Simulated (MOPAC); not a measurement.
# S2 (SMILES S=S) at PM6

What is the adiabatic ionisation energy of S2 at PM6? 

The calculation is run with MOPAC 23.2.5.

7 further runs of the same task are left out: 7 set aside as unsound or not needed.

**What was measured.**

From NIST CCCBDB, for the gas: adiabatic ionisation energy 9.36 eV.

Huber and Herzberg, Constants of Diatomic Molecules quotes, for the gas: bond length 1.8892 Å.

The results are compared with them further down.

## Step 1: The system as given

S2: 2 atoms, total charge 0, spin state triplet. SMILES: `S=S`. All atoms were displaced at random from a relaxed shape. The run starts from this shape.

Bond lengths: S1–S2 1.897 Å.

## Step 2: A structure relaxation at PM6

job.mop

```
PM6 DISP CYCLES=300 GNORM=0.02 TRIPLET EF PRECISE BONDS UHF AUX(PRECISION=9) THREADS=1
PM6 optimise

S      0.008959    -0.000287     0.009778
S      0.007796    -0.001307     1.906369
```

Run with:

```sh
$ mopac job.mop
```

job.out:

```text
MOPAC v23.2.5
PM6 CALCULATION RESULTS
[...]
 *  GNORM      - EXIT WHEN GRADIENT NORM DROPS BELOW 0.020
[...]
           Empirical Formula: S2  =     2 atoms
      MOLECULAR POINT GROUP   :   D*h
[...]
 CYCLE:     1 TIME:   0.008 TIME LEFT:  2.00D  GRAD.:    20.672 HEAT:  34.01333
[...]
 CYCLE:     4 TIME:   0.000 TIME LEFT:  2.00D  GRAD.:     0.016 HEAT:  33.85512
[...]
     SCF FIELD WAS ACHIEVED
[...]
                              SUM =         33.85511 KCAL/MOL = FINAL HEAT OF FORMATION
          TOTAL ENERGY            =       -347.77670 EV
          ELECTRONIC ENERGY       =       -565.19697 EV
          CORE-CORE REPULSION     =        217.42028 EV
          COSMO AREA              =         83.67 SQUARE ANGSTROMS
          COSMO VOLUME            =         68.25 CUBIC ANGSTROMS
          GRADIENT NORM           =          0.01571          =       0.01111 PER ATOM
          IONIZATION POTENTIAL    =          9.301871 EV
          ALPHA SOMO LUMO (EV)    =         -9.302 -1.549
          BETA  SOMO LUMO (EV)    =        -10.842 -2.045
          NO. OF ALPHA ELECTRONS  =          7
          NO. OF BETA  ELECTRONS  =          5
          MOLECULAR WEIGHT        =         64.1200         POINT GROUP:  D*h
[...]
                             CARTESIAN COORDINATES
   1    S        0.008956002    -0.000290884     0.020487837
   2    S        0.007798998    -0.001303116     1.895659163
           Empirical Formula: S2  =     2 atoms
      MOLECULAR POINT GROUP   :   D*h
[...]
              NET ATOMIC CHARGES AND DIPOLE CONTRIBUTIONS
  ATOM NO.   TYPE          CHARGE      No. of ELECS.   s-Pop       p-Pop       d-Pop
    1          S          -0.000000        6.0000     1.96357     3.89855     0.13787
    2          S           0.000000        6.0000     1.96357     3.89855     0.13787
 DIPOLE           X         Y         Z       TOTAL
 POINT-CHG.    -0.000    -0.000     0.000     0.000
 HYBRID         0.000     0.000    -0.000     0.000
 SUM           -0.000    -0.000     0.000     0.000
[...]
                    (S**2)  =    2.063840
[...]
 * JOB ENDED NORMALLY *
[...]
```

Run time: 0.06 s. Hardware: 1 thread of AMD EPYC 9R45 (Zen 5), shared host.

The path in brief:

```tsv
step	energy from the first frame kept (eV)	largest force (eV/Å)
0	0.0000	0.6339
1	-0.0033	0.4756
2	-0.0069	0.0171
3	-0.0069	0.0005
```

After the run. Bond lengths: S1–S2 1.875 Å.

## Step 3: The doublet cation: a geometry optimisation at PM6

run.mop

```
PM6 DOUBLET UHF GNORM=0.05 CYCLES=300 CHARGE=1 DISP AUX(PRECISION=6) T=10M THREADS=1
S2

S      0.008956 1    -0.000291 1     0.020488 1
S      0.007799 1    -0.001303 1     1.895659 1
```

Run with:

```sh
$ mopac run.mop
```

run.out:

```text
MOPAC v23.2.5
PM6 CALCULATION RESULTS
[...]
 *  GNORM      - EXIT WHEN GRADIENT NORM DROPS BELOW 0.050
[...]
           Empirical Formula: S2  =     2 atoms
      MOLECULAR POINT GROUP   :   D*h
[...]
 CYCLE:     1 TIME:   0.000 TIME LEFT: 10.00M  GRAD.:    71.486 HEAT:  242.0328
[...]
 CYCLE:     5 TIME:   0.000 TIME LEFT: 10.00M  GRAD.:     0.040 HEAT:  240.2301
[...]
     SCF FIELD WAS ACHIEVED
[...]
                              SUM =        240.22996 KCAL/MOL = FINAL HEAT OF FORMATION
          TOTAL ENERGY            =       -338.82743 EV
          ELECTRONIC ENERGY       =       -562.00994 EV
          CORE-CORE REPULSION     =        223.18251 EV
          COSMO AREA              =         82.82 SQUARE ANGSTROMS
          COSMO VOLUME            =         67.39 CUBIC ANGSTROMS
          GRADIENT NORM           =          0.03962          =       0.02802 PER ATOM
          IONIZATION POTENTIAL    =         14.828894 EV
          ALPHA SOMO LUMO (EV)    =        -14.829 -8.579
          BETA  SOMO LUMO (EV)    =        -17.010 -8.247
          NO. OF ALPHA ELECTRONS  =          6
          NO. OF BETA  ELECTRONS  =          5
          MOLECULAR WEIGHT        =         64.1200         POINT GROUP:  D*h
[...]
                             CARTESIAN COORDINATES
   1    S        0.008941789    -0.000307132     0.054897034
   2    S        0.007813211    -0.001286868     1.861249966
           Empirical Formula: S2  =     2 atoms
      MOLECULAR POINT GROUP   :   D*h
[...]
              NET ATOMIC CHARGES AND DIPOLE CONTRIBUTIONS
  ATOM NO.   TYPE          CHARGE      No. of ELECS.   s-Pop       p-Pop       d-Pop
    1          S           0.500000        5.5000     1.95776     3.33241     0.20982
    2          S           0.500000        5.5000     1.95776     3.33241     0.20982
 DIPOLE           X         Y         Z       TOTAL
 POINT-CHG.    -0.000    -0.000     0.000     0.000
 HYBRID         0.000     0.000    -0.000     0.000
 SUM           -0.000    -0.000     0.000     0.000
[...]
                    (S**2)  =    0.788211
[...]
 * JOB ENDED NORMALLY *
[...]
```

Run time: 0.06 s. Hardware: 1 thread of AMD EPYC 9R45 (Zen 5), shared host.

The path in brief:

```tsv
step	energy from the first frame kept (eV)	largest force (eV/Å)
0	0.0000	2.1920
1	-0.0780	0.0546
2	-0.0781	0.0064
3	-0.0782	0.0020
4	-0.0782	0.0012
```

After the run. Bond lengths: S1–S2 1.806 Å.

## Step 4: What came out

At PM6:

```
                                                               quantity           value
                                    run 1, PM6: total energy at the end    -12.78056 Eh
                                              run 1, PM6: dipole moment          0.00 D
                                 run 1, PM6: HOMO energy (over α and β)        -9.30 eV
                                 run 1, PM6: LUMO energy (over α and β)        -2.04 eV
                                                run 1, PM6: bond length         1.875 Å
                                          run 1, PM6: heat of formation   33.9 kcal/mol
                                                       run 1, PM6: ⟨S²⟩           2.064
                                doublet cation: total energy at the end    -12.45168 Eh
                             doublet cation: HOMO energy (over α and β)       -14.83 eV
                             doublet cation: LUMO energy (over α and β)        -8.58 eV
                                            doublet cation: bond length         1.806 Å
                                      doublet cation: heat of formation  240.2 kcal/mol
                                                   doublet cation: ⟨S²⟩           0.788
adiabatic ionisation energy (to the doublet cation, no zero-point term)        8.949 eV
```

In words: The adiabatic ionisation energy (to the doublet cation, no zero-point term) is 8.95 eV (863 kJ/mol). The measured adiabatic value is 9.36 eV (NIST CCCBDB), which includes the change in zero-point energy. The optimisation (run 1, PM6) took 3 steps and changed the energy by -0.007 eV. Experiment gives 1.889 Å for the bond length (Huber and Herzberg, Constants of Diatomic Molecules), so the computed value is 0.014 Å (0.7 %) too low. The optimisation (doublet cation) took 4 steps and changed the energy by -0.078 eV.
